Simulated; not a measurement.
# AlNH (quartet): the correlation ladder at scale of all distances = 1.730, 6-31G, part 2 of 2

Gaussian basis; 6-31G, core rule «outside noble gas», up to 6 orbitals frozen.

## (11) CASSCF and NEVPT2, 5 electrons in 5 orbitals

Contents of in.yaml:

```yaml
crystal:
  periodic: [false, false, false]
  atoms:
    - {symbol: Al, position_ang: [0.000000, -0.055165, 1.193609]}
    - {symbol: N, position_ang: [0.000000, 0.209112, -2.098320]}
    - {symbol: H, position_ang: [0.000000, -1.429195, -2.792685]}
basis:
  gaussian: {orbitals: 6-31G}
magnetization: {spin_polarized: false, initial_magnetization: 3}
correlation: {method: sc_nevpt2, electrons: outside_noble_gas, active_space: {window: {electrons: 5, orbitals: 5}}}
```

Started as:

```sh
> dft run in.yaml --threads 1 --pin off --events-out ev --progress --plain --max-ram 2393MiB
```

What it wrote, shortened:

```text
Functional definition: HF
  name "HF"
  cite "Fock, Z. Phys. 61, 126 (1930) doi:10.1007/BF01340294"
  parent pbe
[...]
302 factors; integrals over basis functions are off by at most 2.5e-4 eV
[...]
mean field -8072.82524972 eV, -296.6708559697 hartree, gradient 2.0e-6 eV, S^2 3.750000; 17 other end points of the search recorded, 0 dependent functions left out
reference -8072.82524972 eV, -296.6708559697 hartree; 12, 9 occupied and 12, 15 virtual orbitals, 302 factors
state -8075.08165485 eV, -296.7537773289 hartree
state -8075.08165485 eV, -296.7537773289 hartree; corrected -8076.43085297 eV, -296.8033594453 hartree
state -8073.17363453 eV, -296.6836588753 hartree
state -8073.17363453 eV, -296.6836588753 hartree; corrected -8075.64605188 eV, -296.7745185370 hartree
state -8075.08165485 eV, -296.7537773289 hartree; corrected -8076.43085297 eV, -296.8033594453 hartree
Total energy: -8076.43085297 eV, -296.8033594453 hartree
```

It took 2.8 s on 1 thread of Arm Neoverse V2, shared host.

From the report: 25 determinants; active occupations 1.67, 1.00, 1.00, 1.00, 0.33.

## (12) CASSCF and MRCISD+Q, 9 electrons in 9 orbitals

in.yaml, as its differences from that of step 11:

```diff
@@ -9,2 +9,2 @@
 magnetization: {spin_polarized: false, initial_magnetization: 3}
-correlation: {method: sc_nevpt2, electrons: outside_noble_gas, active_space: {window: {electrons: 5, orbitals: 5}}}
+correlation: {method: fic_mrcisd_q, electrons: outside_noble_gas, active_space: {window: {electrons: 9, orbitals: 9}, shells: [{species: Al, l: s, shell: 3}, {species: Al, l: p, shell: 3}, {species: H, l: s, shell: 1}, {species: "N", l: s, shell: 2}, {species: "N", l: p, shell: 2}]}}
```

The command is unchanged.

What it wrote, shortened:

```text
Functional definition: HF
  name "HF"
  cite "Fock, Z. Phys. 61, 126 (1930) doi:10.1007/BF01340294"
  parent pbe
[...]
503 factors; integrals over basis functions are off by at most 1.0e-7 eV
[...]
mean field -8072.82535723 eV, -296.6708599207 hartree, gradient 2.1e-6 eV, S^2 3.750000; 17 other end points of the search recorded, 0 dependent functions left out
reference -8072.82535723 eV, -296.6708599207 hartree; 12, 9 occupied and 12, 15 virtual orbitals, 503 factors
state -8075.78286549 eV, -296.7795463447 hartree
contracted CI cycle   1: correlation 0.00000000 eV, 0.0000000000 hartree, residual 8.78e0 eV
contracted CI cycle   2: correlation -1.20227027 eV, -0.0441826176 hartree, residual 1.55e0 eV
contracted CI cycle   3: correlation -1.24463951 eV, -0.0457396584 hartree, residual 3.46e-1 eV
contracted CI cycle   4: correlation -1.24743688 eV, -0.0458424600 hartree, residual 9.27e-2 eV
contracted CI cycle   5: correlation -1.24760372 eV, -0.0458485911 hartree, residual 2.54e-2 eV
contracted CI cycle   6: correlation -1.24761504 eV, -0.0458490071 hartree, residual 6.72e-3 eV
contracted CI cycle   7: correlation -1.24761583 eV, -0.0458490360 hartree, residual 1.51e-3 eV
contracted CI cycle   8: correlation -1.24761587 eV, -0.0458490376 hartree, residual 3.50e-4 eV
state -8075.78286549 eV, -296.7795463447 hartree; corrected -8077.06129695 eV, -296.8265278342 hartree
Total energy: -8077.06129695 eV, -296.8265278342 hartree
Checks for a lower state left out: starts, orbital_swaps
```

Wall time 4 s (1 thread of Arm Neoverse V2, shared host); peak memory 0.31 GiB.

From the report: 3,528 determinants; active occupations 2.00, 1.91, 1.68, 1.00, 1.00, 1.00, 0.32, 0.04, 0.04.

## (13) CASSCF and NEVPT2, 9 electrons in 9 orbitals

Contents of in.yaml:

```yaml
crystal:
  periodic: [false, false, false]
  atoms:
    - {symbol: Al, position_ang: [0.000000, -0.055165, 1.193609]}
    - {symbol: N, position_ang: [0.000000, 0.209112, -2.098320]}
    - {symbol: H, position_ang: [0.000000, -1.429195, -2.792685]}
basis:
  gaussian: {orbitals: 6-31G}
magnetization: {spin_polarized: false, initial_magnetization: 3}
correlation: {method: sc_nevpt2, electrons: outside_noble_gas, active_space: {window: {electrons: 9, orbitals: 9}, shells: [{species: Al, l: s, shell: 3}, {species: Al, l: p, shell: 3}, {species: H, l: s, shell: 1}, {species: "N", l: s, shell: 2}, {species: "N", l: p, shell: 2}]}}
```

Launched as before.

What it wrote, shortened:

```text
Functional definition: HF
  name "HF"
  cite "Fock, Z. Phys. 61, 126 (1930) doi:10.1007/BF01340294"
  parent pbe
[...]
503 factors; integrals over basis functions are off by at most 1.0e-7 eV
[...]
mean field -8072.82535723 eV, -296.6708599207 hartree, gradient 2.1e-6 eV, S^2 3.750000; 17 other end points of the search recorded, 0 dependent functions left out
reference -8072.82535723 eV, -296.6708599207 hartree; 12, 9 occupied and 12, 15 virtual orbitals, 503 factors
state -8075.78286549 eV, -296.7795463447 hartree
state -8075.78286549 eV, -296.7795463447 hartree; corrected -8076.67690506 eV, -296.8124016927 hartree
Total energy: -8076.67690506 eV, -296.8124016927 hartree
Checks for a lower state left out: starts, orbital_swaps
```

It took 2.5 s on 1 thread of Arm Neoverse V2, shared host.

From the report: 3,528 determinants; active occupations 2.00, 1.91, 1.68, 1.00, 1.00, 1.00, 0.32, 0.04, 0.04.

## (14) Full CI

Contents of in.yaml:

```yaml
crystal:
  periodic: [false, false, false]
  atoms:
    - {symbol: Al, position_ang: [0.000000, -0.055165, 1.193609]}
    - {symbol: N, position_ang: [0.000000, 0.209112, -2.098320]}
    - {symbol: H, position_ang: [0.000000, -1.429195, -2.792685]}
basis:
  gaussian: {orbitals: 6-31G}
magnetization: {spin_polarized: false, initial_magnetization: 3}
correlation: {method: fci, electrons: outside_noble_gas}
```

Same command.

What it wrote, shortened:

```text
Functional definition: HF
  name "HF"
  cite "Fock, Z. Phys. 61, 126 (1930) doi:10.1007/BF01340294"
  parent pbe
[...]
503 factors; integrals over basis functions are off by at most 1.0e-7 eV
[...]
mean field -8072.82535723 eV, -296.6708599207 hartree, gradient 2.1e-6 eV, S^2 3.750000; 17 other end points of the search recorded, 0 dependent functions left out
[...]
determinant -8072.82535723 eV, -296.6708599207 hartree, with singles and doubles -8076.96400548 eV, -296.8229524386 hartree
determinant -8072.82220026 eV, -296.6707439040 hartree, with singles and doubles -8076.96551116 eV, -296.8230077712 hartree
determinant -8072.59066174 eV, -296.6622350204 hartree, with singles and doubles -8076.69560998 eV, -296.8130890857 hartree
determinant -8070.85467619 eV, -296.5984387283 hartree, with singles and doubles -8073.53576518 eV, -296.6969669314 hartree
determinant -8072.82535723 eV, -296.6708599207 hartree, with singles and doubles -8076.97308585 eV, -296.8232861360 hartree
determinant -8072.82220026 eV, -296.6707439040 hartree, with singles and doubles -8076.97454777 eV, -296.8233398605 hartree
determinant -8072.59066174 eV, -296.6622350204 hartree, with singles and doubles -8076.70911959 eV, -296.8135855549 hartree
unrestricted determinant -8073.58432530 eV, -296.6987514827 hartree, S^2 4.7391
6 core orbitals not correlated: weight in the atoms' cores, before any rotation towards them, 1.000 or more for the frozen orbitals, at most 0.000 for the correlated occupied ones
reference -8072.82535723 eV, -296.6708599207 hartree; 6, 3 occupied and 12, 15 virtual orbitals, 503 factors
state -8077.07416151 eV, -296.8270005981 hartree
6 core orbitals not correlated: weight in the atoms' cores, before any rotation towards them, 1.000 or more for the frozen orbitals, at most 0.000 for the correlated occupied ones
state -8077.07496115 eV, -296.8270299843 hartree
Total energy: -8077.07496115 eV, -296.8270299843 hartree
```

Wall time 4.9 min (1 thread of Arm Neoverse V2, shared host); peak memory 0.99 GiB.

From the report: 7,588,672 determinants, symmetry A''.

## (15) Natural occupations

Natural occupations of the FCI state about the gap (report; correlated orbitals 1 to 10): 1.983, 1.907, 1.708, 0.998, 0.995, 0.995, 0.290, 0.042, 0.041, 0.011. The count of effectively unpaired electrons, Σ n²(2 − n)², is 3.54; a single determinant of this spin has 3.

## (16) The ladder

The yardstick is full CI for this spin, exact in this basis with these frozen cores. Rows without a time come out of other runs: HF, MP2 and CCSD of CCSD(T), CCSDT of CCSDT(Q), CASSCF and MRCISD of the multireference runs.

Differences are taken before rounding.

```
          method  energy from the lowest RHF (meV)  from FCI (meV)     time
             RHF                               0.0         +4249.7         
             UHF                           -1826.0         +2423.7         
            RMP2                           -2744.3         +1505.4         
            UMP2                           -3200.9         +1048.8         
            CISD                           -3790.2          +459.5    1.1 s
           RCCSD                           -4149.3          +100.4         
           UCCSD                           -4170.0           +79.7         
        RCCSD(T)                           -4226.8           +22.9    4.2 s
        UCCSD(T)                           -4220.5           +29.2    3.1 s
         BCCD(T)                           -4222.0           +27.7    4.4 s
          RCCSDT                           -4241.2            +8.5         
          UCCSDT                           -4245.5            +4.2         
       RCCSDT(Q)                           -4249.4            +0.3    8.5 s
       UCCSDT(Q)                           -4249.8            -0.1    6.5 s
         RCCSDTQ                           -4249.6            +0.1     46 s
     CASSCF pair                           -2256.4         +1993.3         
     NEVPT2 pair                           -3605.6          +644.1    2.8 s
  CASSCF valence                           -2957.6         +1292.1         
  NEVPT2 valence                           -3851.7          +398.1    2.5 s
  MRCISD valence                           -4205.2           +44.5         
MRCISD+Q valence                           -4236.0           +13.7      4 s
             FCI                           -4249.7               0  4.9 min
```

Among the levels timed on like hardware and quicker than the yardstick, those that no quicker one beats, quickest first: CISD (1.1 s, +459.5 meV); NEVPT2 valence (2.5 s, +398.1 meV); UCCSD(T) (3.1 s, +29.2 meV); MRCISD+Q valence (4 s, +13.7 meV); UCCSDT(Q) (6.5 s, -0.1 meV).

Not comparable, so not listed: CASSCF and MRCISD+Q, 5 electrons in 5 orbitals (they don't share determinant, frozen orbitals or solution with the rows shown, or repeat one).

## (17) What came out

This closing draws on all 2 parts.

```
                         quantity                                                                                         value
         FCI below the RHF energy                                                                                    -4.2497 eV
                    RMP2 from FCI                                                                                   +1505.4 meV
                    UMP2 from FCI                                                                                   +1048.8 meV
                   RCCSD from FCI                                                                                    +100.4 meV
                RCCSD(T) from FCI                                                                                     +22.9 meV
                UCCSD(T) from FCI                                                                                     +29.2 meV
               RCCSDT(Q) from FCI                                                                                      +0.3 meV
               UCCSDT(Q) from FCI                                                                                      -0.1 meV
             NEVPT2 pair from FCI                                                                                    +644.1 meV
          NEVPT2 valence from FCI                                                                                    +398.1 meV
        MRCISD+Q valence from FCI                                                                                     +13.7 meV
levels within 1 kcal/mol (43 meV)  RCCSD(T), UCCSD(T), BCCD(T), RCCSDT, UCCSDT, RCCSDT(Q), UCCSDT(Q), RCCSDTQ, MRCISD+Q valence
                    T1 diagnostic                                                                                         0.060
   effectively unpaired electrons                                                                                          3.54
```

**Reading.** RCCSD(T) misses by +22.9 meV, 0.5 % of the correlation energy. The occupations show some static correlation. Of the multireference levels listed MRCISD+Q valence comes nearest in total energy (+13.7 meV), which doesn't show that its space is the better one. These misses are within one basis, not against nature; the frozen cores of restricted and unrestricted runs differ, which can shift their rows.

UCCSDT(Q) reaches 0.1 meV from the reference in 6.5 s, where FCI took 4.9 min; the quickest level in the cost chart, CISD, takes 1.1 s and misses by 459.5 meV.
